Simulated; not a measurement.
Rock-salt ScN, treated with r²SCAN+rVV10 (plane waves, PAW).

Settings: plane-wave cutoff 560 eV, 14×14×14 k mesh, Fermi–Dirac smearing 0.01 eV, scalar-relativistic PAW data made under PBE.

Properties against volume:

```
V (Å³/atom)  P (GPa)  direct gap at Γ (eV)  smallest gap on the k mesh (eV)
-----------  -------  --------------------  -------------------------------
10.630         15.21                 2.910                            0.172
10.856          9.62                 2.881                            0.218
11.083          4.57                 2.852                            0.260
11.309          0.01                 2.822                            0.299
11.535         -4.11                 2.791                            0.335
11.761         -7.83                 2.760                            0.368
11.987        -11.20                 2.728                            0.398
```

The fundamental gap (0.30 eV at the equilibrium volume, with added k points) lies elsewhere than Γ–Γ.

Measured, for comparison: band gap 0.9 ± 0.1 eV (temperature not stated, no zero-point or thermal correction, indirect Γ-X, our sources range from 0.90 to 1.30; as tabulated in Qteish et al. (2006), arXiv:cond-mat/0611435).
